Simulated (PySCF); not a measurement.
# A workflow on H3PO (SMILES O=[PH3]), part 4 of 4

PySCF 2.14.0. The steps go on from the part before.

**5. The energy at HF/CRENBL (density fitting with aug-cc-pvtz-jkfit, core potential) (run 4)**

Contents of run.py:

```python
from pyscf import gto, scf

mol = gto.M(
    atom=[
    ('O', (-1.381960, -0.328270, 0.532950)),
    ('P', (-0.058510, -0.014650, 0.022530)),
    ('H', (0.807060, 0.564860, 0.939400)),
    ('H', (0.663660, -1.098320, -0.454890)),
    ('H', (-0.030250, 0.876380, -1.039990)),
],
    max_memory=1860,
    spin=0,
    ecp={'O': 'crenbl', 'P': 'crenbl'},
    verbose=4,
    basis='crenbl',
)

calc0 = scf.RHF(mol)
calc0 = calc0.density_fit(auxbasis='aug-cc-pvtz-jkfit')
calc0.kernel()

energy = calc0.e_tot
print(f'total energy: {energy:.8f} hartree')
```

Command:

```sh
$ OMP_NUM_THREADS=1 python run.py
```

Standard output:

```text
PySCF version 2.14.0

[INPUT] num. atoms = 5
[INPUT] num. electrons = 14
[INPUT] charge = 0
[INPUT] spin (= nelec alpha-beta = 2S) = 0
[INPUT] symmetry False subgroup None
[INPUT] Mole.unit = angstrom
[INPUT] Symbol           X                Y                Z      unit          X                Y                Z       unit  Magmom
[INPUT]  1 O     -1.381960000000  -0.328270000000   0.532950000000 AA   -2.611525915104  -0.620340394911   1.007129538087 Bohr   0.0
[INPUT]  2 P     -0.058510000000  -0.014650000000   0.022530000000 AA   -0.110567875548  -0.027684487725   0.042575529586 Bohr   0.0
[INPUT]  3 H      0.807060000000   0.564860000000   0.939400000000 AA    1.525122366091   1.067430698722   1.775208721416 Bohr   0.0
[INPUT]  4 H      0.663660000000  -1.098320000000  -0.454890000000 AA    1.254135639829  -2.075523997132  -0.859617516803 Bohr   0.0
[INPUT]  5 H     -0.030250000000   0.876380000000  -1.039990000000 AA   -0.057164215268   1.656118181046  -1.965296272286 Bohr   0.0

nuclear repulsion = 21.3514672816767
number of shells = 28
number of NR pGTOs = 44
number of NR cGTOs = 44
basis = crenbl
ecp = {'O': 'crenbl', 'P': 'crenbl'}

******** <class 'pyscf.df.df_jk.DFRHF'> ********
method = DFRHF
initial guess = minao
damping factor = 0
level_shift factor = 0
DIIS = <class 'pyscf.scf.diis.CDIIS'>
diis_start_cycle = 1
diis_space = 8
diis_damp = 0
SCF conv_tol = 1e-09
SCF conv_tol_grad = None
SCF max_cycles = 50
direct_scf = False
Set gradient conv threshold to 3.16228e-05
Initial guess from minao.
******** <class 'pyscf.df.df.DF'> ********
auxbasis = aug-cc-pvtz-jkfit
init E= -10.5386205723237
  HOMO = -0.422839640024234  LUMO = 0.0694455593801517  gap/eV = 13.39576
cycle= 1 E= -23.5043220286368  delta_E=  -13  |g|= 0.903  |ddm|= 3.14
  HOMO = -0.278797279553593  LUMO = 0.090568326745035  gap/eV = 10.05095
cycle= 2 E= -23.573976259005  delta_E= -0.0697  |g|= 0.684  |ddm|= 1.61
  HOMO = -0.44243306115956  LUMO = 0.127075595548798  gap/eV = 15.49712
cycle= 3 E= -23.6636353304294  delta_E= -0.0897  |g|= 0.0829  |ddm|= 0.771
  HOMO = -0.421751989475195  LUMO = 0.134717843672861  gap/eV = 15.14232
cycle= 4 E= -23.6652051867357  delta_E= -0.00157  |g|= 0.0106  |ddm|= 0.0849
  HOMO = -0.424586747109726  LUMO = 0.133740080588183  gap/eV = 15.19285
cycle= 5 E= -23.6652767868401  delta_E= -7.16e-05  |g|= 0.0031  |ddm|= 0.0263
  HOMO = -0.424401856504593  LUMO = 0.134097412911731  gap/eV = 15.19754
cycle= 6 E= -23.6652850121611  delta_E= -8.23e-06  |g|= 0.000931  |ddm|= 0.00909
  HOMO = -0.424542102980611  LUMO = 0.134076682562919  gap/eV = 15.20079
cycle= 7 E= -23.6652858975748  delta_E= -8.85e-07  |g|= 0.00011  |ddm|= 0.00446
  HOMO = -0.424551450830789  LUMO = 0.134091732821985  gap/eV = 15.20146
cycle= 8 E= -23.6652859074341  delta_E= -9.86e-09  |g|= 1.64e-05  |ddm|= 0.00049
  HOMO = -0.424551878010574  LUMO = 0.134093974309462  gap/eV = 15.20153
cycle= 9 E= -23.66528590757  delta_E= -1.36e-10  |g|= 1.84e-06  |ddm|= 4.04e-05
  HOMO = -0.424551436262634  LUMO = 0.134093814230858  gap/eV = 15.20151
Extra cycle  E= -23.6652859075719  delta_E= -1.86e-12  |g|= 1.05e-06  |ddm|= 4.39e-06
converged SCF energy = -23.6652859075719
total energy: -23.66528591 hartree
```

Run time: 0.85 s. Hardware: 1 thread of Arm Neoverse V1, shared host; peak memory 0.13 GiB.

**6. A single-point energy at r2SCANh-D3(BJ)/6-31G (sfX2C, density fitting with def2-universal-jkfit) (run 5)**

Contents of run.py:

```python
from pyscf import gto, dft

mol = gto.M(
    atom=[
    ('O', (-1.531633, -0.508460, 0.568121)),
    ('P', (0.029630, -0.031950, -0.017724)),
    ('H', (0.836615, 0.552706, 0.957891)),
    ('H', (-0.474791, -1.405112, -0.020837)),
    ('H', (-0.024891, 0.873966, -1.076633)),
],
    verbose=4,
    max_memory=1860,
    spin=0,
    basis='6-31g',
)

myscf = dft.RKS(mol, xc='r2scanh')
myscf = myscf.sfx2c1e()
myscf = myscf.density_fit(auxbasis='def2-universal-jkfit')
myscf.disp = 'd3bj'
myscf.kernel()

e_final = myscf.e_tot
print('Final energy', e_final)
dip = myscf.dip_moment()
pop, q = myscf.mulliken_pop()
```

Command:

```sh
$ OMP_NUM_THREADS=1 python run.py
```

Standard output:

```text
PySCF version 2.14.0

[INPUT] num. atoms = 5
[INPUT] num. electrons = 26
[INPUT] charge = 0
[INPUT] spin (= nelec alpha-beta = 2S) = 0
[INPUT] symmetry False subgroup None
[INPUT] Mole.unit = angstrom
[INPUT] Symbol           X                Y                Z      unit          X                Y                Z       unit  Magmom
[INPUT]  1 O     -1.531633000000  -0.508460000000   0.568121000000 AA   -2.894366893346  -0.960850145296   1.073593095614 Bohr   0.0
[INPUT]  2 P      0.029630000000  -0.031950000000  -0.017724000000 AA    0.055992585071  -0.060376749680  -0.033493505832 Bohr   0.0
[INPUT]  3 H      0.836615000000   0.552706000000   0.957891000000 AA    1.580973221703   1.044462967404   1.810151647186 Bohr   0.0
[INPUT]  4 H     -0.474791000000  -1.405112000000  -0.020837000000 AA   -0.897224956408  -2.655276854340  -0.039376223258 Bohr   0.0
[INPUT]  5 H     -0.024891000000   0.873966000000  -1.076633000000 AA   -0.047037172967   1.651556382182  -2.034541506669 Bohr   0.0

nuclear repulsion = 60.1136467084401
number of shells = 18
number of NR pGTOs = 80
number of NR cGTOs = 28
basis = 6-31g
ecp = {}

******** <class 'pyscf.df.df_jk.DFsfX2C1eRKS'> ********
method = DFsfX2C1eRKS
initial guess = minao
damping factor = 0
level_shift factor = 0
DIIS = <class 'pyscf.scf.diis.CDIIS'>
diis_start_cycle = 1
diis_space = 8
diis_damp = 0
SCF conv_tol = 1e-09
SCF conv_tol_grad = None
SCF max_cycles = 50
direct_scf = False
XC library pyscf.dft.libxc version 7.0.0
    S. Lehtola, C. Steigemann, M. J.T. Oliveira, and M. A.L. Marques.,  SoftwareX 7, 1–5 (2018)
XC functionals = r2scanh
radial grids:
    Treutler-Ahlrichs [JCP 102, 346 (1995); DOI:10.1063/1.469408] (M4) radial grids

becke partition: Becke, JCP 88, 2547 (1988); DOI:10.1063/1.454033
pruning grids: <function nwchem_prune>
grids dens level: 3
symmetrized grids: False
atomic radii adjust function: <function treutler_atomic_radii_adjust>
small_rho_cutoff = 0

******** <class 'pyscf.x2c.sfx2c1e.SpinFreeX2CHelper'> ********
approx = 1e
xuncontract = 1
Set gradient conv threshold to 3.16228e-05
[... 1 set-up line as earlier in the session ...]
tot grids = 62688
******** <class 'pyscf.df.df.DF'> ********
auxbasis = def2-universal-jkfit
Calc dispersion correction with DFTD3.
Parameters: xc=r2scanh, version=d3bj, atm=False
init E= -418.959669109617
  HOMO = -0.294842077716869  LUMO = -0.0955161909768687  gap/eV = 5.42393
cycle= 1 E= -418.597329352703  delta_E= 0.362  |g|= 1.01  |ddm|= 2.08
  HOMO = -0.0559288087821037  LUMO = 0.0192446707386564  gap/eV = 2.04557
cycle= 2 E= -414.38284061875  delta_E= 4.21  |g|= 3.23  |ddm|= 8.66
  HOMO = -0.231801485778525  LUMO = -0.0663761980012805  gap/eV = 4.50145
cycle= 3 E= -418.838580256953  delta_E= -4.46  |g|= 0.231  |ddm|=  8.2
  HOMO = -0.213235094731417  LUMO = -0.0550959239152389  gap/eV = 4.30319
cycle= 4 E= -418.857493619773  delta_E= -0.0189  |g|= 0.0406  |ddm|= 0.641
  HOMO = -0.219802726472194  LUMO = -0.0598312520603717  gap/eV = 4.35305
cycle= 5 E= -418.858276858938  delta_E= -0.000783  |g|= 0.00905  |ddm|= 0.132
  HOMO = -0.218288575437018  LUMO = -0.0579220747311544  gap/eV = 4.36379
cycle= 6 E= -418.858310697931  delta_E= -3.38e-05  |g|= 0.0011  |ddm|= 0.0188
  HOMO = -0.218507593841611  LUMO = -0.0581703603541004  gap/eV = 4.36300
cycle= 7 E= -418.858311197155  delta_E= -4.99e-07  |g|= 0.000315  |ddm|= 0.00299
  HOMO = -0.2184702299845  LUMO = -0.0581528757210181  gap/eV = 4.36246
cycle= 8 E= -418.858311238693  delta_E= -4.15e-08  |g|= 4.96e-05  |ddm|= 0.000556
  HOMO = -0.218469048038072  LUMO = -0.0581497698326146  gap/eV = 4.36251
cycle= 9 E= -418.858311239362  delta_E= -6.69e-10  |g|= 3.35e-05  |ddm|= 0.000132
  HOMO = -0.218469582430213  LUMO = -0.0581495838086448  gap/eV = 4.36253
cycle= 10 E= -418.858311239588  delta_E= -2.26e-10  |g|= 1.44e-05  |ddm|= 2.75e-05
  HOMO = -0.21847392904969  LUMO = -0.0581514247386437  gap/eV = 4.36260
Extra cycle  E= -418.858311239031  delta_E= 5.57e-10  |g|= 5.05e-05  |ddm|= 9.46e-05
converged SCF energy = -418.858311239031
Final energy -418.858311239031
Dipole moment(X, Y, Z, Debye):  3.35024,  0.96461, -1.26619
 ** Mulliken pop  **
pop of  0 O 1s            1.99760
pop of  0 O 2s            0.94130
pop of  0 O 3s            1.08562
pop of  0 O 2px           0.74480
pop of  0 O 2py           0.95773
pop of  0 O 2pz           1.00790
pop of  0 O 3px           0.52325
pop of  0 O 3py           0.68192
pop of  0 O 3pz           0.72608
pop of  1 P 1s            1.99976
pop of  1 P 2s            1.99749
pop of  1 P 3s            1.20667
pop of  1 P 4s            0.33736
pop of  1 P 2px           1.99034
pop of  1 P 2py           1.99133
pop of  1 P 2pz           1.99076
pop of  1 P 3px           0.76725
pop of  1 P 3py           0.94031
pop of  1 P 3pz           0.83169
pop of  1 P 4px           0.08311
pop of  1 P 4py           0.24107
pop of  1 P 4pz           0.16166
pop of  2 H 1s            0.51354
pop of  2 H 2s            0.49589
pop of  3 H 1s            0.41151
pop of  3 H 2s            0.36463
pop of  4 H 1s            0.51352
pop of  4 H 2s            0.49590
 ** Mulliken atomic charges  **
charge of    0O =     -0.66621
charge of    1P =      0.46119
charge of    2H =     -0.00943
charge of    3H =      0.22386
charge of    4H =     -0.00942
```

Run time: 2.7 s. Hardware: 1 thread of Arm Neoverse V1, shared host; peak memory 0.2 GiB.

**7. The energy at r2SCANh-D3(BJ)/6-31G (sfX2C, density fitting with def2-universal-jkfit) (run 6)**

Contents of calc.py:

```python
from pyscf import gto, dft

system = gto.M(
    atom=[
    ('O', (-1.381960, -0.328270, 0.532950)),
    ('P', (-0.058510, -0.014650, 0.022530)),
    ('H', (0.807060, 0.564860, 0.939400)),
    ('H', (0.663660, -1.098320, -0.454890)),
    ('H', (-0.030250, 0.876380, -1.039990)),
],
    verbose=4,
    max_memory=1860,
    basis='6-31g',
)

mf = dft.RKS(system, xc='r2scanh')
mf = mf.x2c()
mf = mf.density_fit(auxbasis='def2-universal-jkfit')
mf.disp = 'd3bj'
mf.kernel()

etot = mf.e_tot
print('Final energy', etot)
mf.analyze()
```

Command:

```sh
$ OMP_NUM_THREADS=1 python calc.py
```

Standard output:

```text
PySCF version 2.14.0

[INPUT] num. atoms = 5
[INPUT] num. electrons = 26
[INPUT] charge = 0
[INPUT] spin (= nelec alpha-beta = 2S) = 0
[INPUT] symmetry False subgroup None
[INPUT] Mole.unit = angstrom
[INPUT] Symbol           X                Y                Z      unit          X                Y                Z       unit  Magmom
[INPUT]  1 O     -1.381960000000  -0.328270000000   0.532950000000 AA   -2.611525915104  -0.620340394911   1.007129538087 Bohr   0.0
[INPUT]  2 P     -0.058510000000  -0.014650000000   0.022530000000 AA   -0.110567875548  -0.027684487725   0.042575529586 Bohr   0.0
[INPUT]  3 H      0.807060000000   0.564860000000   0.939400000000 AA    1.525122366091   1.067430698722   1.775208721416 Bohr   0.0
[INPUT]  4 H      0.663660000000  -1.098320000000  -0.454890000000 AA    1.254135639829  -2.075523997132  -0.859617516803 Bohr   0.0
[INPUT]  5 H     -0.030250000000   0.876380000000  -1.039990000000 AA   -0.057164215268   1.656118181046  -1.965296272286 Bohr   0.0

nuclear repulsion = 66.9030014571881
number of shells = 18
number of NR pGTOs = 80
number of NR cGTOs = 28
basis = 6-31g
ecp = {}

******** <class 'pyscf.df.df_jk.DFsfX2C1eRKS'> ********
method = DFsfX2C1eRKS
initial guess = minao
damping factor = 0
level_shift factor = 0
DIIS = <class 'pyscf.scf.diis.CDIIS'>
diis_start_cycle = 1
diis_space = 8
diis_damp = 0
SCF conv_tol = 1e-09
SCF conv_tol_grad = None
SCF max_cycles = 50
direct_scf = False
XC library pyscf.dft.libxc version 7.0.0
    S. Lehtola, C. Steigemann, M. J.T. Oliveira, and M. A.L. Marques.,  SoftwareX 7, 1–5 (2018)
XC functionals = r2scanh
radial grids:
    Treutler-Ahlrichs [JCP 102, 346 (1995); DOI:10.1063/1.469408] (M4) radial grids

becke partition: Becke, JCP 88, 2547 (1988); DOI:10.1063/1.454033
pruning grids: <function nwchem_prune>
grids dens level: 3
symmetrized grids: False
atomic radii adjust function: <function treutler_atomic_radii_adjust>
small_rho_cutoff = 0

******** <class 'pyscf.x2c.sfx2c1e.SpinFreeX2CHelper'> ********
approx = 1e
xuncontract = 1
Set gradient conv threshold to 3.16228e-05
[... 1 set-up line as earlier in the session ...]
tot grids = 62688
******** <class 'pyscf.df.df.DF'> ********
auxbasis = def2-universal-jkfit
Calc dispersion correction with DFTD3.
Parameters: xc=r2scanh, version=d3bj, atm=False
init E= -419.258570840242
  HOMO = -0.371125228577984  LUMO = -0.00784408430837802  gap/eV = 9.88538
cycle= 1 E= -418.690599361887  delta_E= 0.568  |g|= 0.959  |ddm|= 2.11
  HOMO = -0.0787496706600773  LUMO = 0.0105014242432497  gap/eV = 2.42865
cycle= 2 E= -416.637829686446  delta_E= 2.05  |g|= 2.95  |ddm|= 6.42
  HOMO = -0.266573804985566  LUMO = 0.0303781932129401  gap/eV = 8.08048
cycle= 3 E= -418.899501863768  delta_E= -2.26  |g|= 0.0619  |ddm|= 5.65
  HOMO = -0.253457284652379  LUMO = 0.0359464306537576  gap/eV = 7.87508
cycle= 4 E= -418.901083677972  delta_E= -0.00158  |g|= 0.0389  |ddm|= 0.259
  HOMO = -0.259430429716839  LUMO = 0.034441830314905  gap/eV = 7.99667
cycle= 5 E= -418.901541496205  delta_E= -0.000458  |g|= 0.00822  |ddm|= 0.0666
  HOMO = -0.259173266045057  LUMO = 0.0353471021061604  gap/eV = 8.01431
cycle= 6 E= -418.901559615994  delta_E= -1.81e-05  |g|= 0.00254  |ddm|= 0.0113
  HOMO = -0.259557636394482  LUMO = 0.0351910857995827  gap/eV = 8.02052
cycle= 7 E= -418.901561023151  delta_E= -1.41e-06  |g|= 0.000282  |ddm|= 0.00298
  HOMO = -0.259581989922531  LUMO = 0.0351935033265234  gap/eV = 8.02125
cycle= 8 E= -418.9015610414  delta_E= -1.82e-08  |g|= 1.08e-05  |ddm|= 0.000385
  HOMO = -0.259583036484933  LUMO = 0.0351934013867388  gap/eV = 8.02128
cycle= 9 E= -418.901561041426  delta_E= -2.54e-11  |g|= 3.56e-07  |ddm|= 1.4e-05
  HOMO = -0.259583172915405  LUMO = 0.0351933627918215  gap/eV = 8.02128
Extra cycle  E= -418.901561041425  delta_E= 1.14e-13  |g|= 6.27e-07  |ddm|= 1.54e-06
converged SCF energy = -418.901561041425
Final energy -418.90156104142545
**** SCF Summaries ****
Total Energy =                        -418.901561041425452
Nuclear Repulsion Energy =              66.903001457188140
One-electron Energy =                 -710.073285528139763
Two-electron Energy =                  224.269314639626089
Two-electron Coulomb Energy =          257.244879287892218
DFT Exchange-Correlation Energy =      -32.975564648266129
HOMO-LUMO gap [eV] =                     8.021278102767644
Empirical Dispersion Energy =           -0.000591610099946
**** MO energy ****
MO #1   energy= -77.4272838226152  occ= 2
MO #2   energy= -19.0989426839673  occ= 2
MO #3   energy= -6.73134491893977  occ= 2
MO #4   energy= -4.82124518541945  occ= 2
MO #5   energy= -4.81730254735271  occ= 2
MO #6   energy= -4.81729651396903  occ= 2
MO #7   energy= -1.01576304906486  occ= 2
MO #8   energy= -0.677598704668269 occ= 2
MO #9   energy= -0.472584696324296 occ= 2
MO #10  energy= -0.472209664427632 occ= 2
MO #11  energy= -0.364713687674832 occ= 2
MO #12  energy= -0.2596457476601   occ= 2
MO #13  energy= -0.259583172915405 occ= 2
MO #14  energy= 0.0351933627918215 occ= 0
MO #15  energy= 0.06344042305347   occ= 0
MO #16  energy= 0.081609701826261  occ= 0
MO #17  energy= 0.0822283315178114 occ= 0
MO #18  energy= 0.256447655136054  occ= 0
MO #19  energy= 0.256567827233108  occ= 0
MO #20  energy= 0.314324965853131  occ= 0
MO #21  energy= 0.460741967513706  occ= 0
MO #22  energy= 0.898967456403083  occ= 0
MO #23  energy= 0.913376607175475  occ= 0
MO #24  energy= 0.913809957995503  occ= 0
MO #25  energy= 1.03769678114637   occ= 0
MO #26  energy= 1.03809325158553   occ= 0
MO #27  energy= 1.04427207370406   occ= 0
MO #28  energy= 1.49597005812199   occ= 0
 ** Mulliken pop on meta-lowdin orthogonal AOs  **
 ** Mulliken pop  **
pop of  0 O 1s            1.99996
pop of  0 O 2s            1.78381
pop of  0 O 3s            0.00869
pop of  0 O 2px           1.50125
pop of  0 O 2py           1.75247
pop of  0 O 2pz           1.72754
pop of  0 O 3px           0.00157
pop of  0 O 3py           0.00562
pop of  0 O 3pz           0.00522
pop of  1 P 1s            1.99994
pop of  1 P 2s            1.99253
pop of  1 P 3s            1.20252
pop of  1 P 4s            0.02233
pop of  1 P 2px           1.99991
pop of  1 P 2py           1.99992
pop of  1 P 2pz           1.99992
pop of  1 P 3px           0.79240
pop of  1 P 3py           1.03489
pop of  1 P 3pz           1.01126
pop of  1 P 4px           0.03534
pop of  1 P 4py           0.03105
pop of  1 P 4pz           0.03141
pop of  2 H 1s            1.00890
pop of  2 H 2s            0.01134
pop of  3 H 1s            1.00858
pop of  3 H 2s            0.01136
pop of  4 H 1s            1.00893
pop of  4 H 2s            0.01136
 ** Mulliken atomic charges  **
charge of    0O =     -0.78613
charge of    1P =      0.84660
charge of    2H =     -0.02024
charge of    3H =     -0.01993
charge of    4H =     -0.02029
Dipole moment(X, Y, Z, Debye):  3.93644,  0.92958, -1.51897
```

It took 2.7 s on 1 thread of Arm Neoverse V1, shared host; peak memory 0.2 GiB.

**8. Results**

This closing draws on all 4 parts.

```
                                      quantity                   value
     run 1, HF/CRENBL: total energy at the end            -23.58530 Eh
               run 1, HF/CRENBL: dipole moment                  4.71 D
                 run 1, HF/CRENBL: HOMO energy                -9.66 eV
                 run 1, HF/CRENBL: LUMO energy                 2.00 eV
               run 1, HF/CRENBL: HOMO–LUMO gap                11.66 eV
  run 2, HF/CRENBL: lowest harmonic wavenumber  2075i cm⁻¹ (imaginary)
 run 2, HF/CRENBL: highest harmonic wavenumber               2638 cm⁻¹
  run 3, HF/CRENBL: energy at the saddle point            -23.58530 Eh
                run 4, HF/CRENBL: total energy            -23.66529 Eh
               run 4, HF/CRENBL: dipole moment                  5.25 D
                 run 4, HF/CRENBL: HOMO energy               -11.55 eV
                 run 4, HF/CRENBL: LUMO energy                 3.65 eV
               run 4, HF/CRENBL: HOMO–LUMO gap                15.20 eV
     run 5, r2SCANh-D3(BJ)/6-31G: total energy           -418.85831 Eh
    run 5, r2SCANh-D3(BJ)/6-31G: dipole moment                  3.71 D
      run 5, r2SCANh-D3(BJ)/6-31G: HOMO energy                -5.94 eV
      run 5, r2SCANh-D3(BJ)/6-31G: LUMO energy                -1.58 eV
    run 5, r2SCANh-D3(BJ)/6-31G: HOMO–LUMO gap                 4.36 eV
run 5, r2SCANh-D3(BJ)/6-31G: dispersion energy            -1.54 kJ/mol
     run 6, r2SCANh-D3(BJ)/6-31G: total energy           -418.90156 Eh
    run 6, r2SCANh-D3(BJ)/6-31G: dipole moment                  4.32 D
      run 6, r2SCANh-D3(BJ)/6-31G: HOMO energy                -7.06 eV
      run 6, r2SCANh-D3(BJ)/6-31G: LUMO energy                 0.96 eV
    run 6, r2SCANh-D3(BJ)/6-31G: HOMO–LUMO gap                 8.02 eV
run 6, r2SCANh-D3(BJ)/6-31G: dispersion energy            -1.55 kJ/mol
```

Mulliken charges (run 1, HF/CRENBL) run from -0.83 on O1 to +0.46 on P2. 1 mode is imaginary (lowest 2075i cm⁻¹): a first-order saddle point. Mulliken charges (run 2, HF/CRENBL) run from -0.83 on O1 to +0.46 on P2. Mulliken charges (run 6, r2SCANh-D3(BJ)/6-31G) run from -0.69 on O1 to +0.82 on P2; they depend strongly on the basis.
